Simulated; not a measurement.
Question: BAs (zinc blende, F-43m) is relaxed with DFT-PBEsol with PAW potentials. What lattice parameters of the conventional cell result?

Answer: a = 4.768 Å.

Question: Is it a metal or does it have a gap at this level?

Answer: A gap of 1.08 eV, indirect.

Measured, for comparison: gap (eV) 1.82 [indirect, absorption edge; room temperature; sources disagree; as given in Joon Sang Kang, Man Li, Huan Wu et al., Applied Physics Letters (2019), arXiv:1911.11281] against 1.08 (1.01 with spin–orbit coupling); HSE06 1.82; a (Å) 4.777 [room temperature; as given in M J Lucero, T M Henderson, G E Scuseria, Journal of Physics Condensed Matter (2012), arXiv:1111.4515] against 4.768. The calculation is for a static lattice.

The PBEsol relaxation kept the symmetry of its start. Scalar-relativistic: spin–orbit coupling is off unless named, which matters more the heavier the elements.

Potentials: the earlier of the program's two PAW sets. The files were generated under PBE; for other functionals the program regenerates the frozen cores, and for LDA and PBEsol the local potential too.
